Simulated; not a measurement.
# B₂H₂ (singlet): one geometry, many settings at distance B1–H3 = 0.927 Å, part 2 of 2

Gaussian basis; the settings change from run to run.

## (9) CCSD on UHF/def2-SVPD

Contents of in.yaml:

```yaml
crystal:
  periodic: [false, false, false]
  atoms:
    - {symbol: B, position_ang: [0.000000, 0.000000, 0.824703]}
    - {symbol: B, position_ang: [0.000000, 0.000000, -0.700336]}
    - {symbol: H, position_ang: [0.000000, 0.000000, 1.751703]}
    - {symbol: H, position_ang: [0.000000, 0.000000, -1.876070]}
basis:
  gaussian: {orbitals: def2-SVPD, fitting: {mean_field: def2-universal-jkfit}}
magnetization: {spin_polarized: true, initial_magnetization: 0}
correlation: {method: ccsd, electrons: valence}
accuracy: high
scf: {lower_state_search: full}
```

The run is started by

```console
> dft run in.yaml --threads 1 --pin off --events-out ev --progress --plain --max-ram 2393MiB
```

The program printed:

```text
Functional definition: HF
  name "HF"
  cite "Fock, Z. Phys. 61, 126 (1930) doi:10.1007/BF01340294"
  parent pbe
  exchange = exact_x
  correlation = 0
186 factors; integrals over basis functions are off by at most 2.2e-1 eV
mean field evaluation 1: about -1367.4537 eV, gradient 8.9e0 eV
mean field evaluation 2: about -1368.1726 eV, gradient 2.5e0 eV
mean field evaluation 4: about -1368.2383 eV, gradient 1.1e-1 eV
mean field evaluation 8: about -1368.4007 eV, gradient 1.0e0 eV
mean field evaluation 16: about -1368.2086 eV, gradient 4.8e-1 eV
mean field evaluation 32: about -1368.2385 eV, gradient 6.5e-3 eV
mean field evaluation 64: about -1369.2044 eV, gradient 7.0e-4 eV
mean field evaluation 96: about -1359.3054 eV, gradient 3.3e1 eV
mean field evaluation 128: about -1368.2385 eV, gradient 2.0e-7 eV
mean field evaluation 160: about -1369.2016 eV, gradient 4.5e-1 eV
mean field -1369.20436272 eV, -50.3173322499 hartree, gradient 1.4e-8 eV, S^2 1.009585; 16 other end points of the search recorded, 0 dependent functions left out
determinant -1369.20436272 eV, -50.3173322499 hartree, with singles and doubles -1373.68707048 eV, -50.4820687216 hartree
determinant -1368.23846411 eV, -50.2818361305 hartree, with singles and doubles -1373.13618161 eV, -50.4618239289 hartree
2 core orbitals not correlated: weight in the atoms' cores, before any rotation towards them, 1.000 or more for the frozen orbitals, at most 0.000 for the correlated occupied ones
reference -1369.20436272 eV, -50.3173322499 hartree; 4, 4 occupied and 50, 50 virtual orbitals, 186 factors
second order -3.60153072 eV of doubles, -0.00000000 eV of singles
cycle   1  -4.45560008 eV  change   -2.0e-1 eV  update   1.8e-2
cycle   2  -4.46263883 eV  change   -7.0e-3 eV  update   5.1e-3
cycle   3  -4.46532059 eV  change   -2.7e-3 eV  update   1.6e-3
cycle   4  -4.46588678 eV  change   -5.7e-4 eV  update   7.6e-4
cycle   5  -4.46623298 eV  change   -3.5e-4 eV  update   6.0e-4
cycle   6  -4.46701708 eV  change   -7.8e-4 eV  update   4.7e-4
cycle   7  -4.46750594 eV  change   -4.9e-4 eV  update   2.2e-4
cycle   8  -4.46759454 eV  change   -8.9e-5 eV  update   7.4e-5
cycle   9  -4.46759588 eV  change   -1.3e-6 eV  update   2.3e-5
cycle  10  -4.46759563 eV  change    2.4e-7 eV  update   7.3e-6
cycle  11  -4.46759588 eV  change   -2.4e-7 eV  update   2.5e-6
cycle  12  -4.46759587 eV  change    1.1e-8 eV  update   1.0e-6
cycle  13  -4.46759578 eV  change    8.8e-8 eV  update   3.9e-7
cycle  14  -4.46759563 eV  change    1.5e-7 eV  update   1.5e-7
cycle  15  -4.46759569 eV  change   -6.8e-8 eV  update   6.4e-8
cycle  16  -4.46759572 eV  change   -2.7e-8 eV  update   3.1e-8
cycle  17  -4.46759567 eV  change    4.8e-8 eV  update   3.7e-8
cycle  18  -4.46759567 eV  change    8.4e-9 eV  update   1.4e-8
cycle  19  -4.46759566 eV  change    3.1e-9 eV  update   7.3e-9
cycle  20  -4.46759566 eV  change    1.4e-9 eV  update   4.2e-9
cycle  21  -4.46759566 eV  change   9.3e-10 eV  update   1.8e-9
cycle  22  -4.46759566 eV  change   6.4e-10 eV  update  6.4e-10
cycle  23  -4.46759566 eV  change   3.0e-10 eV  update  2.1e-10
WARN: the results are in doubt because among natural orbitals full CI differs from the method by +0.575 eV
Total energy: -1373.67195838 eV, -50.4815133621 hartree
In doubt: among natural orbitals full CI differs from the method by +0.575 eV
```

Run time: 2 s. Hardware: 1 thread of Arm Neoverse V1, shared host.

From the report: ⟨S²⟩ of the determinant 1.010 (pure singlet: 0.00); correlation -4.4676 eV; T1 0.011; largest double amplitude 0.15. The determinant is far from a pure spin state, so its energy mixes those of several spin states (harmless only where they are near-degenerate, as at dissociation). Mind the lines of doubt at the end of the log.

## (10) CISD/6-31G

Contents of in.yaml:

```yaml
crystal:
  periodic: [false, false, false]
  atoms:
    - {symbol: B, position_ang: [0.000000, 0.000000, 0.824703]}
    - {symbol: B, position_ang: [0.000000, 0.000000, -0.700336]}
    - {symbol: H, position_ang: [0.000000, 0.000000, 1.751703]}
    - {symbol: H, position_ang: [0.000000, 0.000000, -1.876070]}
basis:
  gaussian: {orbitals: 6-31G, point_charges: [{charge: -0.50, position_ang: [4.748, -0.604, -0.953]}]}
correlation: {active_space: {ras: {orbitals: [4, 0, 16], electrons: 8, max_holes: 2, max_particles: 2}, fixed_orbitals: true}}
accuracy: high
output: {forces: true}
```

Same command.

The program printed:

```text
Functional definition: HF
  name "HF"
  cite "Fock, Z. Phys. 61, 126 (1930) doi:10.1007/BF01340294"
  parent pbe
  exchange = exact_x
  correlation = 0
496 factors; integrals over basis functions are off by at most 3.3e-9 eV
mean field evaluation 1: about -1368.2403 eV, gradient 1.2e1 eV
mean field evaluation 2: about -1368.2426 eV, gradient 1.2e1 eV
mean field evaluation 4: about -1368.9438 eV, gradient 6.6e-1 eV
mean field evaluation 8: about -1368.9462 eV, gradient 5.7e-4 eV
mean field evaluation 16: about -1368.8932 eV, gradient 1.4e-1 eV
mean field evaluation 32: about -1368.8469 eV, gradient 6.5e-2 eV
mean field -1368.94616771 eV, -50.3078437581 hartree, gradient 1.2e-8 eV, S^2 0.000000; 5 other end points of the search recorded, 0 dependent functions left out
reference -1368.94616771 eV, -50.3078437581 hartree; 6, 6 occupied and 16, 16 virtual orbitals, 496 factors
state -1371.88364282 eV, -50.4157939776 hartree
the calculation of the forces begins
Total energy: -1371.88364282 eV, -50.4157939776 hartree
Atom 0 at     0.000000     0.000000     0.824703 Å, force     0.049850    -0.006341   -12.863368 eV/Å
Atom 1 at     0.000000     0.000000    -0.700336 Å, force     0.065750    -0.008364    -0.475411 eV/Å
Atom 2 at     0.000000     0.000000     1.751703 Å, force    -0.037250     0.004739    13.568709 eV/Å
Atom 3 at     0.000000     0.000000    -1.876070 Å, force    -0.046511     0.005917    -0.239916 eV/Å
Dipole moment:     0.035277    -0.004488     0.009497 e Å
```

It took 0.51 s on 1 thread of Arm Neoverse V1, shared host.

From the report: 5,665 determinants.

## (11) All runs side by side

Where basis and cores are those of an earlier FCI/6-31G run (-1372.2089 eV), and the state is the same kind, the miss against it is given. † marks a result that the program doubts.

```csv
level,correlated,functions,energy (eV),from FCI (meV),time
CCSD on RHF/6-31G,outside noble gas,22,-1371.9955,213.3,0.33 s
CISDTQ/STO-3G,outside noble gas,12,-1353.8157,,0.63 s
BCCD(T) on UHF/6-31G* †,outside noble gas,34,-1374.3789,,2.5 s
"MRCISD+Q(2,5)/6-31G †",all,22,-1372.2673,,1.4 s
FCI/STO-3G (beside a point charge),valence,12,-1353.8685,,0.42 s
"CASCI(2,8)/6-31G",,22,-1369.5210,2687.8,0.09 s
"NEVPT2(2,5)/6-31G",outside noble gas,22,-1371.6798,529.1,0.84 s
CCSD on UHF/def2-SVPD †,valence,56,-1373.6720,,2 s
CISD/6-31G (beside a point charge),valence,22,-1371.8836,,0.51 s
```

## (12) Outcome

The summary covers parts 1 to 2.

| quantity | value |
| --- | --- |
| runs | 9 |
| quickest | CASCI(2,8)/6-31G, 0.09 s |
| slowest | BCCD(T) on UHF/6-31G* †, 2.5 s |

Total energies in different bases, with other cores or another treatment of relativity can't be set against each other. BCCD(T) on UHF/6-31G* † took 28 times as long as CASCI(2,8)/6-31G; the jobs differ in more than the method. Among the correlated runs with a miss given, it spans +213 to +529 meV. Hartree-Fock, CASSCF and CASCI lack dynamic correlation by design.
